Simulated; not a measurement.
**CHAl (singlet): one geometry, many settings at a displaced geometry (v1)**

What do other methods and options give for CHAl (singlet) at this geometry, and how long do they take?

Method: the settings change from run to run; program: unnamed code, Gaussian basis.

11 further runs of the same task are left out: 3 for a known fault of the program, 3 that didn't finish, 5 set aside as unsound or not needed.

**1. The system**

The geometry is a PBE0/def2-TZVP stationary point (not a proven minimum) with its atoms shifted at random (size 0.040 Å).

3 atoms, charge 0, spin multiplicity 1.

Atoms are counted from 1 here; the program's logs count them from 0.

Bond lengths: Al1–C2 1.935 Å, Al1–H3 1.539 Å. Angles: C2–Al1–H3 177.9°.

Geometry (Å):

```mol
CHAl
  3D, bonds by distance, orders not assigned

  3  2  0  0  0  0  0  0  0  0999 V2000
   -0.0154   -0.0090    0.1324 Al  0  0
   -0.0163   -0.0252   -1.8022 C   0  0
    0.0317    0.0342    1.6698 H   0  0
  1  2  8  0
  1  3  8  0
M  END
```

**2. CASSCF(4,3)/STO-3G**

Contents of in.yaml:

```yaml
crystal:
  periodic: [false, false, false]
  atoms:
    - {symbol: Al, position_ang: [-0.015433, -0.009008, 0.132446]}
    - {symbol: C, position_ang: [-0.016266, -0.025151, -1.802236]}
    - {symbol: H, position_ang: [0.031698, 0.034159, 1.669790]}
basis:
  gaussian: {orbitals: STO-3G}
correlation: {active_space: {window: {electrons: 4, orbitals: 3}}}
scf: {lower_state_search: full}
output: {forces: true}
```

On the command line:

```
dft run in.yaml --threads 1 --pin off --events-out ev --progress --plain --max-ram 2393MiB
```

Standard output:

```text
Functional definition: HF
  name "HF"
  cite "Fock, Z. Phys. 61, 126 (1930) doi:10.1007/BF01340294"
  parent pbe
  exchange = exact_x
  correlation = 0
168 factors; integrals over basis functions are off by at most 2.6e-5 eV
mean field evaluation 1: about -7526.8114 eV, gradient 1.8e1 eV
mean field evaluation 2: about -7526.8153 eV, gradient 1.8e1 eV
mean field evaluation 4: about -7528.3423 eV, gradient 1.5e0 eV
mean field evaluation 8: about -7528.3529 eV, gradient 1.5e-4 eV
mean field evaluation 16: about -7528.3530 eV, gradient 3.3e-3 eV
mean field evaluation 32: about -7528.3542 eV, gradient 2.6e-1 eV
mean field evaluation 64: about -7528.3537 eV, gradient 2.7e-3 eV
mean field evaluation 96: about -7523.3033 eV, gradient 5.5e0 eV
mean field -7528.35366853 eV, -276.6618944170 hartree, gradient 6.2e-11 eV, S^2 0.000000; 8 other end points of the search recorded, 0 dependent functions left out
reference -7528.35366853 eV, -276.6618944170 hartree; 10, 10 occupied and 5, 5 virtual orbitals, 168 factors
state -7529.22866410 eV, -276.6940499112 hartree
the calculation of the forces begins
Total energy: -7529.22866410 eV, -276.6940499112 hartree
Atom 0 at    -0.015433    -0.009008     0.132446 Å, force    -1.356691    -0.892623    -0.849254 eV/Å
Atom 1 at    -0.016266    -0.025151    -1.802236 Å, force     0.616322     0.418232     1.964396 eV/Å
Atom 2 at     0.031698     0.034159     1.669790 Å, force     0.740369     0.474391    -1.115142 eV/Å
Dipole moment:     0.109001     0.074840     0.455697 e Å
```

Wall time 0.36 s (1 thread of Arm Neoverse V1, shared host).

From the report: 9 determinants; active occupations 2.00, 1.86, 0.14.

**3. BCCD on RHF/cc-pVTZ**

in.yaml, as its differences from that of step 2:

```diff
@@ -7,5 +7,6 @@
 basis:
-  gaussian: {orbitals: STO-3G}
-correlation: {active_space: {window: {electrons: 4, orbitals: 3}}}
-scf: {lower_state_search: full}
+  gaussian: {orbitals: cc-pVTZ}
+magnetization: {spin_polarized: false}
+hamiltonian: {pseudopotentials: {relativity: scalar}}
+correlation: {method: bccd, electrons: outside_noble_gas}
 output: {forces: true}
```

Same command.

Standard output, cut to the lines that bear on the results:

```text
Functional definition: HF
  name "HF"
  cite "Fock, Z. Phys. 61, 126 (1930) doi:10.1007/BF01340294"
  parent pbe
[...]
474 factors; integrals over basis functions are off by at most 1.2e-3 eV
[...]
mean field -7633.89768257 eV, -280.5405653927 hartree, gradient 1.7e-10 eV, S^2 0.000000; 12 other end points of the search recorded, 0 dependent functions left out; unrestricted orbitals would lower it
determinant -7633.89768257 eV, -280.5405653927 hartree, with singles and doubles -7640.24286799 eV, -280.7737466562 hartree
determinant -7633.89729358 eV, -280.5405510977 hartree, with singles and doubles -7640.24266836 eV, -280.7737393199 hartree
determinant -7630.74549315 eV, -280.4247245682 hartree, with singles and doubles -7637.84817844 eV, -280.6857434382 hartree
determinant -7633.89768257 eV, -280.5405653927 hartree, with singles and doubles -7640.10832734 eV, -280.7688023782 hartree
[...]
unrestricted determinant -7635.08068678 eV, -280.5840399954 hartree, S^2 1.0151
6 core orbitals not correlated: weight in the atoms' cores, before any rotation towards them, 1.000 or more for the frozen orbitals, at most 0.000 for the correlated occupied ones
reference -7633.89768257 eV, -280.5405653927 hartree; 4, 4 occupied and 68, 68 virtual orbitals, 474 factors
second order -5.35950924 eV of doubles, -0.00000000 eV of singles
cycle   1  -6.18156705 eV  change    2.9e-2 eV  update   1.7e-2
[...]
cycle  10  -6.18789988 eV  change   4.4e-10 eV  update  7.5e-10
[...]
Total energy: -7640.08558245 eV, -280.7679665191 hartree
Relativity: scalar
Atom 0 at    -0.015433    -0.009008     0.132446 Å, force    -0.013277    -0.014724    -0.751058 eV/Å
Atom 1 at    -0.016266    -0.025151    -1.802236 Å, force    -0.003181    -0.001414     0.082198 eV/Å
Atom 2 at     0.031698     0.034159     1.669790 Å, force     0.016458     0.016138     0.668860 eV/Å
Dipole moment:     0.004466     0.008437     0.684788 e Å
```

It took 15 s on 1 thread of Arm Neoverse V1, shared host; peak memory 0.31 GiB.

From the report: correlation -6.1879 eV; largest double amplitude 0.08.

**4. CCSD(T) on RHF/6-31G***

Contents of in.yaml:

```yaml
crystal:
  periodic: [false, false, false]
  atoms:
    - {symbol: Al, position_ang: [-0.015433, -0.009008, 0.132446]}
    - {symbol: C, position_ang: [-0.016266, -0.025151, -1.802236]}
    - {symbol: H, position_ang: [0.031698, 0.034159, 1.669790]}
basis:
  gaussian: {orbitals: "6-31G*"}
magnetization: {spin_polarized: false}
correlation: {method: ccsd_t, electrons: outside_noble_gas}
scf: {omitted_lower_state_checks: [cluster_reference]}
output: {forces: true}
```

Same command.

Standard output, cut to the lines that bear on the results:

```text
Functional definition: HF
  name "HF"
  cite "Fock, Z. Phys. 61, 126 (1930) doi:10.1007/BF01340294"
  parent pbe
[...]
339 factors; integrals over basis functions are off by at most 1.1e-3 eV
[...]
mean field -7621.61085242 eV, -280.0890327131 hartree, gradient 1.3e-10 eV, S^2 0.000000; 9 other end points of the search recorded, 0 dependent functions left out; unrestricted orbitals would lower it
6 core orbitals not correlated: weight in the atoms' cores, before any rotation towards them, 1.000 or more for the frozen orbitals, at most 0.000 for the correlated occupied ones
reference -7621.61085242 eV, -280.0890327131 hartree; 4, 4 occupied and 26, 26 virtual orbitals, 339 factors
second order -4.23854220 eV of doubles, -0.00000000 eV of singles
cycle   1  -4.67389367 eV  change   -4.4e-1 eV  update   1.0e-1
[...]
cycle  10  -5.11348208 eV  change  -9.9e-11 eV  update  5.9e-10
perturbative correction -0.28405738 eV, -0.0104389163 hartree
[...]
Total energy: -7627.00839189 eV, -280.2873886300 hartree
Atom 0 at    -0.015433    -0.009008     0.132446 Å, force    -0.034482    -0.028280    -0.715291 eV/Å
Atom 1 at    -0.016266    -0.025151    -1.802236 Å, force     0.002087    -0.000663    -0.251254 eV/Å
Atom 2 at     0.031698     0.034159     1.669790 Å, force     0.032395     0.028943     0.966545 eV/Å
Dipole moment:     0.006789     0.008218     0.469509 e Å
Checks for a lower state left out: cluster_reference
```

It took 1.4 s on 1 thread of Arm Neoverse V1, shared host.

From the report: correlation -5.3975 eV; T1 0.031; largest double amplitude 0.11.

**5. HF/def2-SVP**

Contents of in.yaml:

```yaml
crystal:
  periodic: [false, false, false]
  atoms:
    - {symbol: Al, position_ang: [-0.015433, -0.009008, 0.132446]}
    - {symbol: C, position_ang: [-0.016266, -0.025151, -1.802236]}
    - {symbol: H, position_ang: [0.031698, 0.034159, 1.669790]}
basis:
  gaussian: {orbitals: def2-SVP}
magnetization: {spin_polarized: true, initial_magnetization: 0}
hamiltonian: {xc: hf}
output: {orbitals: {seedname: orbitals}}
```

The command is unchanged.

Standard output, cut to the lines that bear on the results:

```text
Functional definition: HF
  name "HF"
  cite "Fock, Z. Phys. 61, 126 (1930) doi:10.1007/BF01340294"
  parent pbe
[...]
353 factors; integrals over basis functions are off by at most 1.2e-3 eV
[...]
mean field -7620.10891845 eV, -280.0338376579 hartree, gradient 3.6e-6 eV, S^2 1.006416; 12 other end points of the search recorded, 0 dependent functions left out
reference -7620.10891845 eV, -280.0338376579 hartree; 10, 10 occupied and 27, 27 virtual orbitals, 353 factors
Total energy: -7620.10891845 eV, -280.0338376579 hartree
```

Wall time 2.4 s (1 thread of Arm Neoverse V1, shared host).

From the report: ⟨S²⟩ of the determinant 1.006 (pure singlet: 0.00). The determinant is far from a pure spin state, so its energy mixes those of several spin states (harmless only where they are near-degenerate, as at dissociation).

**6. CCSDT(Q)/STO-3G**

in.yaml, as its differences from that of step 5:

```diff
@@ -7,5 +7,7 @@
 basis:
-  gaussian: {orbitals: def2-SVP}
+  gaussian: {orbitals: STO-3G}
 magnetization: {spin_polarized: true, initial_magnetization: 0}
-hamiltonian: {xc: hf}
-output: {orbitals: {seedname: orbitals}}
+hamiltonian: {xc: {name: PBE0}}
+correlation: {method: ccsdt_q, electrons: all}
+accuracy: high
+scf: {omitted_lower_state_checks: [cluster_reference]}
```

Same command.

Standard output, cut to the lines that bear on the results:

```text
Functional definition: PBE0
  name "PBE0"
  cite "Adamo & Barone, J. Chem. Phys. 110, 6158 (1999) doi:10.1063/1.478522"
  cite "Perdew, Burke & Ernzerhof, Phys. Rev. Lett. 77, 3865 (1996) doi:10.1103/PhysRevLett.77.3865"
  parent pbe
[...]
244 factors; integrals over basis functions are off by at most 7.9e-9 eV
[...]
mean field -7545.25942469 eV, -277.2831694969 hartree, gradient 5.1e-8 eV, S^2 1.000031; 8 other end points of the search recorded, 0 dependent functions left out
reference -7529.41959408 eV, -276.7010664585 hartree; 10, 10 occupied and 5, 5 virtual orbitals, 244 factors
second order -2.42900082 eV of doubles, -0.27299159 eV of singles
cycle   1  -2.68251426 eV  change    1.5e-3 eV  update   1.3e-1
[...]
cycle  45  -3.76428866 eV  change   -1.2e-9 eV  update   1.7e-9
perturbative correction -0.05843422 eV, -0.0021474179 hartree
WARN: the results are in doubt because among natural orbitals full CI differs from the method by +1.135 eV
Total energy: -7533.24231695 eV, -276.8415489330 hartree
In doubt: among natural orbitals full CI differs from the method by +1.135 eV
Checks for a lower state left out: cluster_reference
```

Run time: 65 s. Hardware: 1 thread of Arm Neoverse V1, shared host; peak memory 0.34 GiB.

From the report: ⟨S²⟩ of the determinant 1.000 (pure singlet: 0.00); correlation -3.8227 eV; T1 0.011; largest double amplitude 0.64. The determinant is far from a pure spin state, so its energy mixes those of several spin states (harmless only where they are near-degenerate, as at dissociation). The orbitals are Kohn-Sham ones, so correlation energy and T1 don't compare with those on Hartree-Fock orbitals. Mind the lines of doubt at the end of the log.

**7. The runs in one table**

 † marks a result that the program doubts.

```
                               level         correlated  functions  energy (eV)    time
                  CASSCF(4,3)/STO-3G                            15   -7529.2287  0.36 s
BCCD on RHF/cc-pVTZ (relativity set)  outside noble gas         78   -7640.0856    15 s
               CCSD(T) on RHF/6-31G*  outside noble gas         36   -7627.0084   1.4 s
                         HF/def2-SVP                            37   -7620.1089   2.4 s
CCSDT(Q)/STO-3G (on PBE0 orbitals) †                all         15   -7533.2423    65 s
```

**8. Summary of results**

```
quantity                                       value
    runs                                           5
quickest                  CASSCF(4,3)/STO-3G, 0.36 s
 slowest  CCSDT(Q)/STO-3G (on PBE0 orbitals) †, 65 s
```

In words: Total energies in different bases, with other cores or another treatment of relativity can't be set against each other. CCSDT(Q)/STO-3G (on PBE0 orbitals) † took 179 times as long as CASSCF(4,3)/STO-3G; the jobs differ in more than the method.
